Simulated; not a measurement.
# BP+ (quartet): one geometry, many settings at distance B1–P2 = 1.513 Å, part 2 of 2

Gaussian basis; the settings change from run to run.

## 7. CCSD(T) on UHF/cc-pVDZ

in.yaml

```yaml
crystal:
  periodic: [false, false, false]
  atoms:
    - {symbol: B, position_ang: [0.000000, 0.000000, 0.000000]}
    - {symbol: P, position_ang: [0.000000, 0.000000, 1.513000]}
basis:
  gaussian: {orbitals: cc-pVDZ}
total_charge: 1
magnetization: {spin_polarized: true, initial_magnetization: 3}
correlation: {method: ccsd_t, electrons: outside_noble_gas, diis_vectors: 2}
scf: {lower_state_search: light}
output: {forces: true}
```

On the command line:

```
$ dft run in.yaml --threads 1 --pin off --events-out ev --progress --plain --max-ram 2393MiB
```

The program printed:

```text
Functional definition: HF
  name "HF"
  cite "Fock, Z. Phys. 61, 126 (1930) doi:10.1007/BF01340294"
  parent pbe
  exchange = exact_x
  correlation = 0
325 factors; integrals over basis functions are off by at most 1.3e-3 eV
mean field evaluation 1: about -9928.9204 eV, gradient 6.7e0 eV
mean field evaluation 2: about -9929.2893 eV, gradient 6.9e0 eV
mean field evaluation 4: about -9930.2447 eV, gradient 1.5e0 eV
mean field evaluation 8: about -9930.3246 eV, gradient 4.5e-2 eV
mean field evaluation 16: about -9928.9204 eV, gradient 6.7e0 eV
mean field evaluation 32: about -9928.1723 eV, gradient 9.9e-2 eV
mean field evaluation 64: about -9928.1271 eV, gradient 1.3e0 eV
mean field -9930.32466985 eV, -364.9327006011 hartree, gradient 1.4e-6 eV, S^2 3.758070; 1 other end points of the search recorded, 0 dependent functions left out
determinant -9930.32466985 eV, -364.9327006011 hartree, with singles and doubles -9933.73958387 eV, -365.0581963768 hartree
determinant -9928.17414622 eV, -364.8536703153 hartree, with singles and doubles -9931.76309011 eV, -364.9855615708 hartree
6 core orbitals not correlated: weight in the atoms' cores, before any rotation towards them, 1.000 or more for the frozen orbitals, at most 0.000 for the correlated occupied ones
reference -9930.32466985 eV, -364.9327006011 hartree; 5, 2 occupied and 21, 24 virtual orbitals, 325 factors
second order -2.68358440 eV of doubles, -0.00000000 eV of singles
cycle   1  -3.41478466 eV  change    1.3e-4 eV  update   7.0e-4
cycle   2  -3.41481796 eV  change   -3.3e-5 eV  update   4.4e-4
cycle   3  -3.41482018 eV  change   -2.2e-6 eV  update   1.3e-4
cycle   4  -3.41490566 eV  change   -8.5e-5 eV  update   5.6e-5
cycle   5  -3.41498562 eV  change   -8.0e-5 eV  update   1.8e-5
cycle   6  -3.41500789 eV  change   -2.2e-5 eV  update   6.5e-6
cycle   7  -3.41500910 eV  change   -1.2e-6 eV  update   2.0e-6
cycle   8  -3.41500891 eV  change    1.9e-7 eV  update   1.0e-6
cycle   9  -3.41500841 eV  change    5.1e-7 eV  update   3.6e-7
perturbative correction -0.11392151 eV, -0.0041865381 hartree
the calculation of the forces begins
Total energy: -9933.85359976 eV, -365.0623863834 hartree
Atom 0 at     0.000000     0.000000     0.000000 Å, force     0.000000     0.000000   -16.922080 eV/Å
Atom 1 at     0.000000     0.000000     1.513000 Å, force     0.000000    -0.000000    16.922080 eV/Å
Dipole moment:    -0.000000     0.000000    -0.190715 e Å
```

Run time: 1.1 s. Hardware: 1 thread of Intel Xeon at 2.80GHz, shared host.

From the report: ⟨S²⟩ of the determinant 3.758 (pure quartet: 3.75); correlation -3.5289 eV; T1 0.023; largest double amplitude 0.06.

## 8. MRCISD+Q(relaxed)(5,5)/cc-pVDZ

in.yaml

```yaml
crystal:
  periodic: [false, false, false]
  atoms:
    - {symbol: B, position_ang: [0.000000, 0.000000, 0.000000]}
    - {symbol: P, position_ang: [0.000000, 0.000000, 1.513000]}
basis:
  gaussian: {orbitals: cc-pVDZ}
total_charge: 1
magnetization: {spin_polarized: false, initial_magnetization: 3}
correlation: {method: fic_mrcisd_q_relaxed, electrons: outside_noble_gas, active_space: {window: {electrons: 5, orbitals: 5}, states: [{multiplicity: 4, weights: [1, 0.5]}]}}
```

Launched as before.

The program printed:

```text
Functional definition: HF
  name "HF"
  cite "Fock, Z. Phys. 61, 126 (1930) doi:10.1007/BF01340294"
  parent pbe
  exchange = exact_x
  correlation = 0
570 factors; integrals over basis functions are off by at most 1.4e-7 eV
mean field evaluation 1: about -9928.8430 eV, gradient 7.3e0 eV
mean field evaluation 2: about -9929.2212 eV, gradient 7.6e0 eV
mean field evaluation 4: about -9930.2172 eV, gradient 1.7e0 eV
mean field evaluation 8: about -9930.2558 eV, gradient 2.8e-1 eV
mean field evaluation 16: about -9930.2565 eV, gradient 2.8e-6 eV
mean field -9930.25651937 eV, -364.9301961171 hartree, gradient 2.8e-6 eV, S^2 3.750000; 0 other end points of the search recorded, 0 dependent functions left out
reference -9930.25651937 eV, -364.9301961171 hartree; 11, 8 occupied and 21, 24 virtual orbitals, 570 factors
state -9930.51431330 eV, -364.9396698694 hartree
state -9928.41155305 eV, -364.8623948556 hartree
contracted CI cycle   1: correlation 0.00000000 eV, 0.0000000000 hartree, residual 1.22e1 eV
contracted CI cycle   2: correlation -2.95579719 eV, -0.1086235433 hartree, residual 2.42e0 eV
contracted CI cycle   3: correlation -3.10226282 eV, -0.1140060557 hartree, residual 9.47e-1 eV
contracted CI cycle   4: correlation -3.12536771 eV, -0.1148551449 hartree, residual 3.78e-1 eV
contracted CI cycle   5: correlation -3.12905073 eV, -0.1149904932 hartree, residual 1.67e-1 eV
contracted CI cycle   6: correlation -3.12975560 eV, -0.1150163970 hartree, residual 7.01e-2 eV
contracted CI cycle   7: correlation -3.12988307 eV, -0.1150210813 hartree, residual 2.67e-2 eV
contracted CI cycle   8: correlation -3.12990238 eV, -0.1150217910 hartree, residual 9.45e-3 eV
contracted CI cycle   9: correlation -3.12990472 eV, -0.1150218769 hartree, residual 3.31e-3 eV
contracted CI cycle  10: correlation -3.12990501 eV, -0.1150218876 hartree, residual 1.41e-3 eV
contracted CI cycle  11: correlation -3.12990506 eV, -0.1150218894 hartree, residual 5.39e-4 eV
state -9930.51431330 eV, -364.9396698694 hartree; corrected -9933.89249968 eV, -365.0638159291 hartree
contracted CI cycle   1: correlation 0.00000000 eV, 0.0000000000 hartree, residual 1.23e1 eV
contracted CI cycle   2: correlation -3.10241623 eV, -0.1140116936 hartree, residual 2.51e0 eV
contracted CI cycle   3: correlation -3.26153187 eV, -0.1198590853 hartree, residual 1.13e0 eV
contracted CI cycle   4: correlation -3.29341040 eV, -0.1210305998 hartree, residual 3.99e-1 eV
contracted CI cycle   5: correlation -3.29826602 eV, -0.1212090406 hartree, residual 1.81e-1 eV
contracted CI cycle   6: correlation -3.29922279 eV, -0.1212442012 hartree, residual 8.28e-2 eV
contracted CI cycle   7: correlation -3.29943729 eV, -0.1212520839 hartree, residual 3.46e-2 eV
contracted CI cycle   8: correlation -3.29947317 eV, -0.1212534026 hartree, residual 1.75e-2 eV
contracted CI cycle   9: correlation -3.29948122 eV, -0.1212536984 hartree, residual 7.64e-3 eV
contracted CI cycle  10: correlation -3.29948314 eV, -0.1212537691 hartree, residual 3.09e-3 eV
contracted CI cycle  11: correlation -3.29948341 eV, -0.1212537790 hartree, residual 1.19e-3 eV
state -9928.41155305 eV, -364.8623948556 hartree; corrected -9932.01499286 eV, -364.9948188262 hartree
Total energy: -9933.26666408 eV, -365.0408168948 hartree
```

Wall time 1.4 s (1 thread of Intel Xeon at 2.80GHz, shared host).

From the report: 8 determinants; active occupations (of the averaged states) 1.65, 1.30, 1.00, 1.00, 0.05.

## 9. CCSD/cc-pVDZ

in.yaml

```yaml
crystal:
  periodic: [false, false, false]
  atoms:
    - {symbol: B, position_ang: [0.000000, 0.000000, 0.000000]}
    - {symbol: P, position_ang: [0.000000, 0.000000, 1.513000]}
basis:
  gaussian: {orbitals: cc-pVDZ}
total_charge: 1
magnetization: {spin_polarized: false, initial_magnetization: 3}
hamiltonian: {xc: {name: B3LYP}}
correlation: {method: ccsd, electrons: all}
```

Launched as before.

The program printed:

```text
Functional definition: B3LYP
  name "B3LYP"
  cite "Stephens, Devlin, Chabalowski & Frisch, J. Phys. Chem. 98, 11623 (1994) doi:10.1021/j100096a001"
  cite "Becke, Phys. Rev. A 38, 3098 (1988) doi:10.1103/PhysRevA.38.3098"
  cite "Lee, Yang & Parr, Phys. Rev. B 37, 785 (1988) doi:10.1103/PhysRevB.37.785"
  cite "Vosko, Wilk & Nusair, Can. J. Phys. 58, 1200 (1980) doi:10.1139/p80-159"
  parameter a0 = 0.2
  parameter ax = 0.72
  parameter ac = 0.81
  exchange = (1 - a0 - ax)*slater_x + ax*b88_x + a0*exact_x
  correlation = (1 - ac)*vwn_rpa_c + ac*lyp_c
325 factors; integrals over basis functions are off by at most 1.3e-3 eV
mean field evaluation 1: about -9948.4874 eV, gradient 1.4e1 eV
mean field evaluation 2: about -9948.6188 eV, gradient 1.4e1 eV
mean field evaluation 4: about -9949.5107 eV, gradient 3.6e0 eV
mean field evaluation 8: about -9949.5890 eV, gradient 5.7e-2 eV
mean field evaluation 16: about -9949.5890 eV, gradient 6.5e-7 eV
mean field -9949.58903201 eV, -365.6406528529 hartree, gradient 6.3e-7 eV, S^2 3.750000; 0 other end points of the search recorded, 0 dependent functions left out
reference -9930.05200753 eV, -364.9226804457 hartree; 11, 8 occupied and 21, 24 virtual orbitals, 325 factors
second order -3.11983091 eV of doubles, -0.18642196 eV of singles
cycle   1  -3.72078292 eV  change   -4.1e-1 eV  update   5.4e-2
cycle   2  -3.87032625 eV  change   -1.5e-1 eV  update   2.0e-2
cycle   3  -3.89060976 eV  change   -2.0e-2 eV  update   8.9e-3
cycle   4  -3.89407106 eV  change   -3.5e-3 eV  update   4.5e-3
cycle   5  -3.89489238 eV  change   -8.2e-4 eV  update   1.9e-3
cycle   6  -3.89471128 eV  change    1.8e-4 eV  update   6.1e-4
cycle   7  -3.89487622 eV  change   -1.6e-4 eV  update   2.0e-4
cycle   8  -3.89483757 eV  change    3.9e-5 eV  update   6.5e-5
cycle   9  -3.89482561 eV  change    1.2e-5 eV  update   1.9e-5
Total energy: -9933.94683314 eV, -365.0658126469 hartree
```

It took 1 s on 1 thread of Intel Xeon at 2.80GHz, shared host.

From the report: correlation -3.8948 eV; T1 0.010; largest double amplitude 0.06. The orbitals are Kohn-Sham ones, so correlation energy and T1 don't compare with those on Hartree-Fock orbitals.

## 10. NEVPT2(5,9)/def2-mTZVP

in.yaml

```yaml
crystal:
  periodic: [false, false, false]
  atoms:
    - {symbol: B, position_ang: [0.000000, 0.000000, 0.000000]}
    - {symbol: P, position_ang: [0.000000, 0.000000, 1.513000]}
basis:
  gaussian: {orbitals: def2-mTZVP, fitting: {mean_field: def2-universal-jkfit}, point_charges: [{charge: -0.50, position_ang: [4.642, 0.063, -0.443]}]}
total_charge: 1
magnetization: {spin_polarized: false, initial_magnetization: 3}
correlation: {method: sc_nevpt2, electrons: outside_noble_gas, active_space: {window: {electrons: 5, orbitals: 9}}}
```

Same command.

The program printed:

```text
Functional definition: HF
  name "HF"
  cite "Fock, Z. Phys. 61, 126 (1930) doi:10.1007/BF01340294"
  parent pbe
  exchange = exact_x
  correlation = 0
203 factors; integrals over basis functions are off by at most 1.6e-1 eV
mean field evaluation 1: about -9930.8584 eV, gradient 9.5e0 eV
mean field evaluation 2: about -9931.6897 eV, gradient 3.8e0 eV
mean field evaluation 4: about -9931.9385 eV, gradient 6.5e-1 eV
mean field evaluation 8: about -9931.9445 eV, gradient 1.8e-6 eV
mean field -9931.94450331 eV, -364.9922283830 hartree, gradient 1.8e-6 eV, S^2 3.750000; 0 other end points of the search recorded, 0 dependent functions left out
reference -9931.94450331 eV, -364.9922283830 hartree; 11, 8 occupied and 30, 33 virtual orbitals, 203 factors
state -9933.38597846 eV, -365.0452016175 hartree
state -9933.38597846 eV, -365.0452016175 hartree; corrected -9935.16284357 eV, -365.1105002059 hartree
Total energy: -9935.16284357 eV, -365.1105002059 hartree
```

It took 3.8 s on 1 thread of Intel Xeon at 2.80GHz, shared host.

From the report: 1,134 determinants; active occupations 1.93, 1.00, 0.99, 0.99, 0.03, 0.03, 0.01, 0.01, 0.01.

## 11. All runs side by side

Where basis and cores are those of an earlier FCI/cc-pVDZ run (-9933.8913 eV), and the records show the same count of frozen orbitals and kind of state, the miss against it is given; a blank cell means that this couldn't be shown.

| level | correlated | functions | energy (eV) | from FCI (meV) | time |
| --- | --- | --- | --- | --- | --- |
| CCSD/cc-pVDZ (on PBE orbitals) | outside noble gas | 32 | -9933.6432 | 248.2 | 0.69 s |
| BCCD(T) on UHF/cc-pVDZ | valence | 32 | -9933.8535 | 37.9 | 2.4 s |
| BCCD(T)/aug-cc-pVDZ (on PBE orbitals) | outside noble gas | 50 | -9933.9078 |  | 2 s |
| CCSDT on ROHF/def2-mTZVP (relativity set) | valence | 41 | -9954.3385 |  | 3.2 s |
| CASCI(3,5)/STO-3G (mean of several states) |  | 14 | -9816.7243 |  | 0.15 s |
| CCSD(T) on UHF/cc-pVDZ | outside noble gas | 32 | -9933.8536 | 37.7 | 1.1 s |
| MRCISD+Q(relaxed)(5,5)/cc-pVDZ (mean of several states) | outside noble gas | 32 | -9933.2667 |  | 1.4 s |
| CCSD/cc-pVDZ (on B3LYP orbitals) | all | 32 | -9933.9468 |  | 1 s |
| NEVPT2(5,9)/def2-mTZVP (beside a point charge) | outside noble gas | 41 | -9935.1628 |  | 3.8 s |

## 12. Results

This closing draws on all 2 parts.

| quantity | value |
| --- | --- |
| runs | 9 |
| quickest | CASCI(3,5)/STO-3G (mean of several states), 0.15 s |
| slowest | NEVPT2(5,9)/def2-mTZVP (beside a point charge), 3.8 s |

Total energies in different bases, with other cores or another treatment of relativity can't be set against each other. NEVPT2(5,9)/def2-mTZVP (beside a point charge) took 26 times as long as CASCI(3,5)/STO-3G (mean of several states); the jobs differ in more than the method. Among the correlated runs with a miss given, it spans +38 to +248 meV. Cores frozen from Kohn-Sham orbitals shift the total energy.
